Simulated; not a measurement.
System: rock-salt SrSe. Method: HSE06-D3(BJ) (PAW).

Settings: plane-wave cutoff 460 eV, 8×8×8 k mesh, Fermi–Dirac smearing 0.01 eV, scalar-relativistic PAW data made under PBE.

Computed at the level's own relaxed cell.

### Question
What does this level give for the band gap, smallest direct gap on the k points sampled, Γ–Γ gap, equilibrium volume per atom and equilibrium lattice constant a?

### Answer

* **band gap**: 2.97 eV (on the SCF k mesh)
* **smallest direct gap on the k points sampled**: 3.62 eV
* **Γ–Γ gap**: 4.16 eV
* **equilibrium volume per atom**: 29.20 Å³/atom
* **equilibrium lattice constant a**: 6.158 Å

Measured, for comparison: equilibrium volume per atom 30.28 Å³/atom, lattice constant a 6.234 Å (room temperature, no zero-point or thermal correction; as tabulated in Lucero et al. (2012), arXiv:1111.4515). Computed (rounded) less measured: equilibrium volume per atom -3.6 %, lattice constant a -1.2 %. A static lattice is as a rule a little smaller and stiffer than an uncorrected measurement, which narrows the difference in the lattice constant a and would widen misses of the other sign.

Spin–orbit coupling is not included.

The computed numbers hold no vibrational or temperature effects.
